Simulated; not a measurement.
A calculation on zinc-blende ZnS returned lattice constant a 5.453 Å, formation enthalpy -0.860 eV/atom.

For reference: lattice constant a 5.41 Å (measured, room temperature, not corrected to a static lattice; as tabulated in Albrecht et al. (1997), arXiv:cond-mat/9706128); formation enthalpy -1.07 eV/atom (measured, 298 K, not corrected to a static lattice; as tabulated in Zhang et al. (2018), doi:10.1038/s41524-018-0065-z).

### Question
Which level of theory produced these numbers?
(A) r²SCAN+rVV10
(B) rVV10
(C) PBE-D4
(D) r²SCAN-D4

### Answer
B, rVV10

The others give: r²SCAN-D4 5.368 Å, -0.990 eV/atom; r²SCAN+rVV10 5.368 Å, -0.973 eV/atom; PBE-D4 5.377 Å, -0.855 eV/atom.

Unless a cell is named, each level is at its own relaxed cell (PBE-D4 19.44, r²SCAN-D4 19.34, r²SCAN+rVV10 19.34, rVV10 20.27 Å³/atom).

The program's density-functional and Hartree–Fock values are scalar-relativistic unless marked +SOC, with PAW data made under PBE.
